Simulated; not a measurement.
# The fluorine atom (doublet): density functionals in def2-TZVPP

Aim: run the fluorine atom (doublet) with a set of functionals in one basis and compare levels, spin and time.

The runs use an electronic-structure code, Gaussian basis; def2-TZVPP, all electrons in the functionals, frozen cores in the correlation of double hybrids and RPA.

To be run: SPW92, PBE, BLYP, revPBE, r2SCAN, B97M-V, PBE0, B3LYP, r2SCANh, r2SCAN0, BHLYP, CAM-B3LYP, wB97X-V, wB97M-V, HSE06, B2PLYP, PBE-QIDH, RPA-PBE.

**1. The atom**

A free atom, in its lowest state of this spin that the program finds.

1 atom, charge 0, spin multiplicity 2.

No dispersion term is added; B97M-V, wB97X-V, wB97M-V hold VV10 nonlocal correlation. B3LYP takes the VWN-RPA correlation. HSE06 is the plane-wave form.

**2. SPW92 (unrestricted)**

The input, in.yaml:

```yaml
crystal:
  periodic: [false, false, false]
  atoms:
    - {symbol: F, position_ang: [0.000000, 0.000000, 0.000000]}
basis:
  gaussian: {orbitals: def2-TZVPP}
magnetization: {spin_polarized: true, initial_magnetization: 1}
hamiltonian: {xc: {name: SPW92}}
```

Launch:

```console
$ dft run in.yaml --threads 1 --pin off --events-out ev --progress --plain --max-ram 2393MiB
```

Output:

```text
Functional definition: SPW92
  name "SPW92"
  cite "Dirac, Proc. Camb. Phil. Soc. 26, 376 (1930) doi:10.1017/S0305004100016108"
  cite "Slater, Phys. Rev. 81, 385 (1951) doi:10.1103/PhysRev.81.385"
  cite "Perdew & Wang, Phys. Rev. B 45, 13244 (1992) doi:10.1103/PhysRevB.45.13244"
  exchange = slater_x
  correlation = pw_c
156 factors; their error is unknown
mean field evaluation 1: about -2696.6649 eV, gradient 7.1e0 eV
mean field evaluation 2: about -2696.4982 eV, gradient 1.1e1 eV
mean field evaluation 4: about -2696.7523 eV, gradient 2.8e0 eV
mean field evaluation 8: about -2696.7669 eV, gradient 9.6e-3 eV
mean field evaluation 16: about -2696.7672 eV, gradient 2.2e-4 eV
mean field -2696.76688143 eV, -99.1043549583 hartree, gradient 4.1e-6 eV, S^2 0.751176; 2 other end points of the search recorded, 0 dependent functions left out
reference -2696.76688844 eV, -99.1043552158 hartree; 5, 4 occupied and 26, 27 virtual orbitals, 156 factors
Total energy: -2696.76688844 eV, -99.1043552158 hartree
```

Run time: 0.18 s. Hardware: 1 thread of Intel Xeon Platinum 8375C at 2.90GHz, shared host.

From the report: ⟨S²⟩ of the determinant 0.751 (pure doublet: 0.75).

**3. PBE (unrestricted)**

Changes to in.yaml since step 2:

```diff
@@ -7,2 +7,3 @@
 magnetization: {spin_polarized: true, initial_magnetization: 1}
-hamiltonian: {xc: {name: SPW92}}
+hamiltonian: {xc: {name: PBE}}
+output: {orbitals: {seedname: orbitals}}
```

The command is unchanged.

Output:

```text
Functional definition: PBE
  name "PBE"
  cite "Perdew, Burke & Ernzerhof, Phys. Rev. Lett. 77, 3865 (1996) doi:10.1103/PhysRevLett.77.3865"
  parent pbe
  parameter kappa = 0.804
  parameter beta = 0.06672455060314922
  exchange = pbe_x(kappa = kappa, mu = beta*pi^2/3)
  correlation = pbe_c(beta = beta)
156 factors; their error is unknown
mean field evaluation 1: about -2712.0009 eV, gradient 8.0e0 eV
mean field evaluation 2: about -2712.0448 eV, gradient 6.0e0 eV
mean field evaluation 4: about -2712.1359 eV, gradient 2.6e-2 eV
mean field evaluation 8: about -2712.1350 eV, gradient 4.3e-4 eV
mean field evaluation 16: about -2712.1350 eV, gradient 9.4e-3 eV
mean field -2712.13499483 eV, -99.6691227088 hartree, gradient 2.7e-5 eV, S^2 0.751267; 1 other end points of the search recorded, 0 dependent functions left out
reference -2712.13500270 eV, -99.6691229982 hartree; 5, 4 occupied and 26, 27 virtual orbitals, 156 factors
Total energy: -2712.13500270 eV, -99.6691229982 hartree
```

It took 0.27 s on 1 thread of Intel Xeon Platinum 8375C at 2.90GHz, shared host.

From the report: ⟨S²⟩ of the determinant 0.751 (pure doublet: 0.75).

**4. BLYP (unrestricted)**

Changes to in.yaml since step 3:

```diff
@@ -7,3 +7,2 @@
 magnetization: {spin_polarized: true, initial_magnetization: 1}
-hamiltonian: {xc: {name: PBE}}
-output: {orbitals: {seedname: orbitals}}
+hamiltonian: {xc: {name: BLYP}}
```

Same command.

Output:

```text
Functional definition: BLYP
  name "BLYP"
  cite "Becke, Phys. Rev. A 38, 3098 (1988) doi:10.1103/PhysRevA.38.3098"
  cite "Lee, Yang & Parr, Phys. Rev. B 37, 785 (1988) doi:10.1103/PhysRevB.37.785"
  parameter beta = 0.0042
  parameter a = 0.04918
  parameter b = 0.132
  parameter c = 0.2533
  parameter d = 0.349
  exchange = b88_x(beta = beta)
  correlation = lyp_c(a = a, b = b, c = c, d = d)
156 factors; their error is unknown
mean field evaluation 1: about -2714.4922 eV, gradient 8.2e0 eV
mean field evaluation 2: about -2714.5113 eV, gradient 7.0e0 eV
mean field evaluation 4: about -2714.6322 eV, gradient 2.6e-2 eV
mean field evaluation 8: about -2714.6312 eV, gradient 6.6e-4 eV
mean field evaluation 16: about -2714.6312 eV, gradient 9.7e-3 eV
mean field -2714.63123067 eV, -99.7608576840 hartree, gradient 3.4e-5 eV, S^2 0.751250; 1 other end points of the search recorded, 0 dependent functions left out
reference -2714.63132598 eV, -99.7608611867 hartree; 5, 4 occupied and 26, 27 virtual orbitals, 156 factors
Total energy: -2714.63132598 eV, -99.7608611867 hartree
```

Run time: 0.27 s. Hardware: 1 thread of Intel Xeon Platinum 8375C at 2.90GHz, shared host.

From the report: ⟨S²⟩ of the determinant 0.751 (pure doublet: 0.75).

**5. revPBE (unrestricted)**

Changes to in.yaml since step 4:

```diff
@@ -7,2 +7,2 @@
 magnetization: {spin_polarized: true, initial_magnetization: 1}
-hamiltonian: {xc: {name: BLYP}}
+hamiltonian: {xc: {name: revPBE}}
```

Launched as before.

Output:

```text
Functional definition: revPBE
  name "revPBE"
  cite "Zhang & Yang, Phys. Rev. Lett. 80, 890 (1998) doi:10.1103/PhysRevLett.80.890"
  cite "Perdew, Burke & Ernzerhof, Phys. Rev. Lett. 77, 3865 (1996) doi:10.1103/PhysRevLett.77.3865"
  parameter kappa = 1.245
  parameter beta = 0.06672455060314922
  exchange = pbe_x(kappa = kappa, mu = beta*pi^2/3)
  correlation = pbe_c(beta = beta)
156 factors; their error is unknown
mean field evaluation 1: about -2713.7892 eV, gradient 8.0e0 eV
mean field evaluation 2: about -2713.8378 eV, gradient 5.9e0 eV
mean field evaluation 4: about -2713.9248 eV, gradient 2.6e-2 eV
mean field evaluation 8: about -2713.9238 eV, gradient 4.3e-4 eV
mean field evaluation 16: about -2713.9238 eV, gradient 9.9e-3 eV
mean field -2713.92384181 eV, -99.7348616227 hartree, gradient 3.2e-5 eV, S^2 0.751356; 2 other end points of the search recorded, 0 dependent functions left out
reference -2713.92385172 eV, -99.7348619869 hartree; 5, 4 occupied and 26, 27 virtual orbitals, 156 factors
Total energy: -2713.92385172 eV, -99.7348619869 hartree
```

Wall time 0.54 s (1 thread of Intel Xeon Platinum 8375C at 2.90GHz, shared host).

From the report: ⟨S²⟩ of the determinant 0.751 (pure doublet: 0.75).

**6. r2SCAN (unrestricted)**

Changes to in.yaml since step 5:

```diff
@@ -7,2 +7,2 @@
 magnetization: {spin_polarized: true, initial_magnetization: 1}
-hamiltonian: {xc: {name: revPBE}}
+hamiltonian: {xc: {name: r2SCAN}}
```

The command is unchanged.

Output:

```text
Functional definition: r2SCAN
  name "r2SCAN"
  cite "Furness, Kaplan, Ning, Perdew & Sun, J. Phys. Chem. Lett. 11, 8208 (2020) doi:10.1021/acs.jpclett.0c02405"
  cite "Furness, Kaplan, Ning, Perdew & Sun, J. Phys. Chem. Lett. 11, 9248 (2020) doi:10.1021/acs.jpclett.0c03077"
  parent r2scan
  parameter k0 = 0.174
  parameter k1 = 0.065
  parameter a1 = 4.9479
  exchange = r2scan_x(k0 = k0, k1 = k1, a1 = a1)
  correlation = r2scan_c
156 factors; their error is unknown
mean field evaluation 1: about -2713.5750 eV, gradient 8.7e0 eV
mean field evaluation 2: about -2713.6721 eV, gradient 4.8e0 eV
mean field evaluation 4: about -2713.7278 eV, gradient 3.1e-2 eV
mean field evaluation 8: about -2713.7272 eV, gradient 8.3e-4 eV
mean field -2713.72718501 eV, -99.7276346189 hartree, gradient 6.9e-6 eV, S^2 0.752222; 0 other end points of the search recorded, 0 dependent functions left out
reference -2713.72718709 eV, -99.7276346952 hartree; 5, 4 occupied and 26, 27 virtual orbitals, 156 factors
Total energy: -2713.72718709 eV, -99.7276346952 hartree
```

Wall time 0.45 s (1 thread of Intel Xeon Platinum 8375C at 2.90GHz, shared host).

From the report: ⟨S²⟩ of the determinant 0.752 (pure doublet: 0.75).

**7. B97M-V (unrestricted)**

Changes to in.yaml since step 6:

```diff
@@ -7,2 +7,2 @@
 magnetization: {spin_polarized: true, initial_magnetization: 1}
-hamiltonian: {xc: {name: r2SCAN}}
+hamiltonian: {xc: {name: B97M-V}}
```

Same command.

Output, cut to the lines that bear on the results:

```text
Functional definition: B97M-V
  name "B97M-V"
  cite "Mardirossian & Head-Gordon, J. Chem. Phys. 142, 074111 (2015) doi:10.1063/1.4907719"
  cite "Becke, J. Chem. Phys. 107, 8554 (1997) doi:10.1063/1.475007"
  cite "Vydrov & Van Voorhis, J. Chem. Phys. 133, 244103 (2010) doi:10.1063/1.3521275"
  # Of w^i u^j: cxij and so on, Table III.
[...]
  gx(w, u) = cx00 + cx01*u + cx02*u^2 + (cx10 + cx11*u)*w
  gss(w, u) = css00 + css02*u^2 + css10*w + (css32*w^3 + css42*w^4)*u^2
  gos(w, u) = cos00 + cos01*u + cos03*u^3 + cos10*w + cos32*w^3*u^2
[...]
      + integral(e_c_pw_mod_opposite_spin*gos(b97_w_opposite, b97_u_opposite)) + vv10(b, c)
156 factors; their error is unknown
[...]
mean field -2713.84581560 eV, -99.7319942125 hartree, gradient 5.4e-5 eV, S^2 0.752521; 0 other end points of the search recorded, 0 dependent functions left out
reference -2713.84582782 eV, -99.7319946615 hartree; 5, 4 occupied and 26, 27 virtual orbitals, 156 factors
Total energy: -2713.84582782 eV, -99.7319946615 hartree
```

It took 0.45 s on 1 thread of Intel Xeon Platinum 8375C at 2.90GHz, shared host.

From the report: ⟨S²⟩ of the determinant 0.753 (pure doublet: 0.75).

**8. PBE0 (unrestricted)**

Changes to in.yaml since step 7:

```diff
@@ -7,2 +7,3 @@
 magnetization: {spin_polarized: true, initial_magnetization: 1}
-hamiltonian: {xc: {name: B97M-V}}
+hamiltonian: {xc: {name: PBE0}}
+output: {orbitals: {seedname: orbitals}}
```

The command is unchanged.

Output:

```text
Functional definition: PBE0
  name "PBE0"
  cite "Adamo & Barone, J. Chem. Phys. 110, 6158 (1999) doi:10.1063/1.478522"
  cite "Perdew, Burke & Ernzerhof, Phys. Rev. Lett. 77, 3865 (1996) doi:10.1103/PhysRevLett.77.3865"
  parent pbe
  parameter a = 0.25
  parameter kappa = 0.804
  parameter beta = 0.06672455060314922
  exchange = (1 - a)*pbe_x(kappa = kappa, mu = beta*pi^2/3) + a*exact_x
  correlation = pbe_c(beta = beta)
156 factors; their error is unknown
mean field evaluation 1: about -2712.2073 eV, gradient 7.1e0 eV
mean field evaluation 2: about -2712.2961 eV, gradient 2.3e0 eV
mean field evaluation 4: about -2712.3095 eV, gradient 4.9e-2 eV
mean field evaluation 8: about -2712.3268 eV, gradient 1.9e-3 eV
mean field -2712.32683015 eV, -99.6761725267 hartree, gradient 5.7e-6 eV, S^2 0.751638; 0 other end points of the search recorded, 0 dependent functions left out
reference -2712.32683637 eV, -99.6761727553 hartree; 5, 4 occupied and 26, 27 virtual orbitals, 156 factors
Total energy: -2712.32683637 eV, -99.6761727553 hartree
```

It took 0.21 s on 1 thread of Intel Xeon Platinum 8375C at 2.90GHz, shared host.

From the report: ⟨S²⟩ of the determinant 0.752 (pure doublet: 0.75).

**9. B3LYP (unrestricted)**

Changes to in.yaml since step 8:

```diff
@@ -7,3 +7,2 @@
 magnetization: {spin_polarized: true, initial_magnetization: 1}
-hamiltonian: {xc: {name: PBE0}}
-output: {orbitals: {seedname: orbitals}}
+hamiltonian: {xc: {name: B3LYP}}
```

The command is unchanged.

Output:

```text
Functional definition: B3LYP
  name "B3LYP"
  cite "Stephens, Devlin, Chabalowski & Frisch, J. Phys. Chem. 98, 11623 (1994) doi:10.1021/j100096a001"
  cite "Becke, Phys. Rev. A 38, 3098 (1988) doi:10.1103/PhysRevA.38.3098"
  cite "Lee, Yang & Parr, Phys. Rev. B 37, 785 (1988) doi:10.1103/PhysRevB.37.785"
  cite "Vosko, Wilk & Nusair, Can. J. Phys. 58, 1200 (1980) doi:10.1139/p80-159"
  parameter a0 = 0.2
  parameter ax = 0.72
  parameter ac = 0.81
  exchange = (1 - a0 - ax)*slater_x + ax*b88_x + a0*exact_x
  correlation = (1 - ac)*vwn_rpa_c + ac*lyp_c
156 factors; their error is unknown
mean field evaluation 1: about -2714.7688 eV, gradient 7.1e0 eV
mean field evaluation 2: about -2714.8413 eV, gradient 3.4e0 eV
mean field evaluation 4: about -2714.8705 eV, gradient 3.8e-2 eV
mean field evaluation 8: about -2714.8839 eV, gradient 1.3e-3 eV
mean field -2714.88393951 eV, -99.7701445627 hartree, gradient 2.5e-6 eV, S^2 0.751503; 0 other end points of the search recorded, 0 dependent functions left out
reference -2714.88401207 eV, -99.7701472290 hartree; 5, 4 occupied and 26, 27 virtual orbitals, 156 factors
Total energy: -2714.88401207 eV, -99.7701472290 hartree
```

Run time: 0.21 s. Hardware: 1 thread of Intel Xeon Platinum 8375C at 2.90GHz, shared host.

From the report: ⟨S²⟩ of the determinant 0.752 (pure doublet: 0.75).

**10. r2SCANh (unrestricted)**

Changes to in.yaml since step 9:

```diff
@@ -7,2 +7,2 @@
 magnetization: {spin_polarized: true, initial_magnetization: 1}
-hamiltonian: {xc: {name: B3LYP}}
+hamiltonian: {xc: {name: r2SCANh}}
```

Launched as before.

Output:

```text
Functional definition: r2SCANh
  name "r2SCANh"
  cite "Bursch, Neugebauer, Ehlert & Grimme, J. Chem. Phys. 156, 134105 (2022) doi:10.1063/5.0086040"
  cite "Furness, Kaplan, Ning, Perdew & Sun, J. Phys. Chem. Lett. 11, 8208 (2020) doi:10.1021/acs.jpclett.0c02405"
  cite "Furness, Kaplan, Ning, Perdew & Sun, J. Phys. Chem. Lett. 11, 9248 (2020) doi:10.1021/acs.jpclett.0c03077"
  parent r2scan
  parameter a = 0.1
  parameter k0 = 0.174
  parameter k1 = 0.065
  parameter a1 = 4.9479
  exchange = (1 - a)*r2scan_x(k0 = k0, k1 = k1, a1 = a1) + a*exact_x
  correlation = r2scan_c
156 factors; their error is unknown
mean field evaluation 1: about -2713.5101 eV, gradient 8.3e0 eV
mean field evaluation 2: about -2713.6170 eV, gradient 3.5e0 eV
mean field evaluation 4: about -2713.6461 eV, gradient 3.7e-2 eV
mean field evaluation 8: about -2713.6528 eV, gradient 1.8e-3 eV
mean field -2713.65282089 eV, -99.7249017876 hartree, gradient 8.5e-6 eV, S^2 0.752292; 0 other end points of the search recorded, 0 dependent functions left out
reference -2713.65282279 eV, -99.7249018577 hartree; 5, 4 occupied and 26, 27 virtual orbitals, 156 factors
Total energy: -2713.65282279 eV, -99.7249018577 hartree
```

Wall time 0.45 s (1 thread of Intel Xeon Platinum 8375C at 2.90GHz, shared host).

From the report: ⟨S²⟩ of the determinant 0.752 (pure doublet: 0.75).

**11. r2SCAN0 (unrestricted)**

Changes to in.yaml since step 10:

```diff
@@ -7,2 +7,2 @@
 magnetization: {spin_polarized: true, initial_magnetization: 1}
-hamiltonian: {xc: {name: r2SCANh}}
+hamiltonian: {xc: {name: r2SCAN0}}
```

Same command.

Output:

```text
Functional definition: r2SCAN0
  name "r2SCAN0"
  cite "Bursch, Neugebauer, Ehlert & Grimme, J. Chem. Phys. 156, 134105 (2022) doi:10.1063/5.0086040"
  cite "Furness, Kaplan, Ning, Perdew & Sun, J. Phys. Chem. Lett. 11, 8208 (2020) doi:10.1021/acs.jpclett.0c02405"
  cite "Furness, Kaplan, Ning, Perdew & Sun, J. Phys. Chem. Lett. 11, 9248 (2020) doi:10.1021/acs.jpclett.0c03077"
  parent r2scan
  parameter a = 0.25
  parameter k0 = 0.174
  parameter k1 = 0.065
  parameter a1 = 4.9479
  exchange = (1 - a)*r2scan_x(k0 = k0, k1 = k1, a1 = a1) + a*exact_x
  correlation = r2scan_c
156 factors; their error is unknown
mean field evaluation 1: about -2713.4044 eV, gradient 7.9e0 eV
mean field evaluation 2: about -2713.5166 eV, gradient 2.0e0 eV
mean field evaluation 4: about -2713.5269 eV, gradient 6.1e-2 eV
mean field evaluation 8: about -2713.5448 eV, gradient 3.0e-4 eV
mean field -2713.54478071 eV, -99.7209313846 hartree, gradient 2.2e-5 eV, S^2 0.752399; 0 other end points of the search recorded, 0 dependent functions left out
reference -2713.54478237 eV, -99.7209314453 hartree; 5, 4 occupied and 26, 27 virtual orbitals, 156 factors
Total energy: -2713.54478237 eV, -99.7209314453 hartree
```

Run time: 0.42 s. Hardware: 1 thread of Intel Xeon Platinum 8375C at 2.90GHz, shared host.

From the report: ⟨S²⟩ of the determinant 0.752 (pure doublet: 0.75).

**12. BHLYP (unrestricted)**

Changes to in.yaml since step 11:

```diff
@@ -7,2 +7,2 @@
 magnetization: {spin_polarized: true, initial_magnetization: 1}
-hamiltonian: {xc: {name: r2SCAN0}}
+hamiltonian: {xc: {name: BHLYP}}
```

Launched as before.

Output:

```text
Functional definition: BHLYP
  name "BHLYP"
  cite "Becke, J. Chem. Phys. 98, 1372 (1993) doi:10.1063/1.464304"
  cite "Becke, Phys. Rev. A 38, 3098 (1988) doi:10.1103/PhysRevA.38.3098"
  cite "Lee, Yang & Parr, Phys. Rev. B 37, 785 (1988) doi:10.1103/PhysRevB.37.785"
  parameter a = 0.5
  exchange = (1 - a)*b88_x + a*exact_x
  correlation = lyp_c
175 factors; their error is unknown
mean field evaluation 1: about -2714.0560 eV, gradient 6.8e0 eV
mean field evaluation 2: about -2714.1504 eV, gradient 1.0e0 eV
mean field evaluation 4: about -2714.1546 eV, gradient 1.3e-1 eV
mean field evaluation 8: about -2714.1906 eV, gradient 1.2e-3 eV
mean field -2714.19060979 eV, -99.7446651655 hartree, gradient 3.9e-5 eV, S^2 0.752024; 0 other end points of the search recorded, 0 dependent functions left out
reference -2714.19066143 eV, -99.7446670631 hartree; 5, 4 occupied and 26, 27 virtual orbitals, 175 factors
Total energy: -2714.19066143 eV, -99.7446670631 hartree
```

Wall time 0.21 s (1 thread of Intel Xeon Platinum 8375C at 2.90GHz, shared host).

From the report: ⟨S²⟩ of the determinant 0.752 (pure doublet: 0.75).

**13. CAM-B3LYP (unrestricted)**

Changes to in.yaml since step 12:

```diff
@@ -7,2 +7,2 @@
 magnetization: {spin_polarized: true, initial_magnetization: 1}
-hamiltonian: {xc: {name: BHLYP}}
+hamiltonian: {xc: {name: CAM-B3LYP}}
```

Same command.

Output, cut to the lines that bear on the results:

```text
Functional definition: CAM-B3LYP
  name "CAM-B3LYP"
  cite "Yanai, Tew & Handy, Chem. Phys. Lett. 393, 51 (2004) doi:10.1016/j.cplett.2004.06.011"
  cite "Iikura, Tsuneda, Yanai & Hirao, J. Chem. Phys. 115, 3540 (2001) doi:10.1063/1.1383587"
  cite "Becke, Phys. Rev. A 38, 3098 (1988) doi:10.1103/PhysRevA.38.3098"
  cite "Lee, Yang & Parr, Phys. Rev. B 37, 785 (1988) doi:10.1103/PhysRevB.37.785"
  cite "Vosko, Wilk & Nusair, Can. J. Phys. 58, 1200 (1980) doi:10.1139/p80-159"
[...]
  # Exact exchange under (alpha + beta erf(omega r))/r, Becke's under what is left of 1/r.
[...]
156 factors; their error is unknown
27 factors; integrals over basis functions are off by at most 2.0e-4 eV
[...]
mean field -2714.25003260 eV, -99.7468489134 hartree, gradient 1.1e-5 eV, S^2 0.751493; 0 other end points of the search recorded, 0 dependent functions left out
reference -2714.25006772 eV, -99.7468502038 hartree; 5, 4 occupied and 26, 27 virtual orbitals, 156 factors
Total energy: -2714.25006772 eV, -99.7468502038 hartree
```

Wall time 0.27 s (1 thread of Intel Xeon Platinum 8375C at 2.90GHz, shared host).

From the report: ⟨S²⟩ of the determinant 0.751 (pure doublet: 0.75).

**14. wB97X-V (unrestricted)**

Changes to in.yaml since step 13:

```diff
@@ -7,2 +7,2 @@
 magnetization: {spin_polarized: true, initial_magnetization: 1}
-hamiltonian: {xc: {name: CAM-B3LYP}}
+hamiltonian: {xc: {name: wB97X-V}}
```

The command is unchanged.

Output, cut to the lines that bear on the results:

```text
Functional definition: wB97X-V
  name "wB97X-V"
  cite "Mardirossian & Head-Gordon, Phys. Chem. Chem. Phys. 16, 9904 (2014) doi:10.1039/C3CP54374A"
  cite "Becke, J. Chem. Phys. 107, 8554 (1997) doi:10.1063/1.475007"
  cite "Vydrov & Van Voorhis, J. Chem. Phys. 133, 244103 (2010) doi:10.1063/1.3521275"
[...]
      + integral(e_c_pw_opposite_spin*poly(b97_u_opposite, cos0, cos1)) + vv10(b, c)
156 factors; their error is unknown
27 factors; integrals over basis functions are off by at most 9.0e-5 eV
[...]
mean field -2713.90448222 eV, -99.7341501709 hartree, gradient 1.2e-6 eV, S^2 0.751470; 0 other end points of the search recorded, 0 dependent functions left out
reference -2713.90448189 eV, -99.7341501589 hartree; 5, 4 occupied and 26, 27 virtual orbitals, 156 factors
Total energy: -2713.90448189 eV, -99.7341501589 hartree
```

Wall time 0.51 s (1 thread of Intel Xeon Platinum 8375C at 2.90GHz, shared host).

From the report: ⟨S²⟩ of the determinant 0.751 (pure doublet: 0.75).

**15. wB97M-V (unrestricted)**

Changes to in.yaml since step 14:

```diff
@@ -7,2 +7,3 @@
 magnetization: {spin_polarized: true, initial_magnetization: 1}
-hamiltonian: {xc: {name: wB97X-V}}
+hamiltonian: {xc: {name: wB97M-V}}
+output: {orbitals: {seedname: orbitals}}
```

Same command.

Output, cut to the lines that bear on the results:

```text
Functional definition: wB97M-V
  name "wB97M-V"
  cite "Mardirossian & Head-Gordon, J. Chem. Phys. 144, 214110 (2016) doi:10.1063/1.4952647"
  cite "Becke, J. Chem. Phys. 107, 8554 (1997) doi:10.1063/1.475007"
  cite "Vydrov & Van Voorhis, J. Chem. Phys. 133, 244103 (2010) doi:10.1063/1.3521275"
  # Of w^i u^j: cxij and so on, Table III.
[...]
  gx(w, u) = 1 - cx + cx01*u + cx10*w
  gss(w, u) = css00 + css04*u^4 + css10*w + css20*w^2 + css43*w^4*u^3
  gos(w, u) = cos00 + cos10*w + (cos20 + cos21*u)*w^2 + (cos60 + cos61*u)*w^6
[...]
      + integral(e_c_pw_mod_opposite_spin*gos(b97_w_opposite, b97_u_opposite)) + vv10(b, c)
156 factors; their error is unknown
27 factors; integrals over basis functions are off by at most 9.0e-5 eV
[...]
mean field -2714.20709316 eV, -99.7452709179 hartree, gradient 1.7e-5 eV, S^2 0.751652; 0 other end points of the search recorded, 0 dependent functions left out
reference -2714.20710292 eV, -99.7452712767 hartree; 5, 4 occupied and 26, 27 virtual orbitals, 156 factors
Total energy: -2714.20710292 eV, -99.7452712767 hartree
```

Wall time 0.48 s (1 thread of Intel Xeon Platinum 8375C at 2.90GHz, shared host).

From the report: ⟨S²⟩ of the determinant 0.752 (pure doublet: 0.75).

(Part 1 of 2 ends here.)
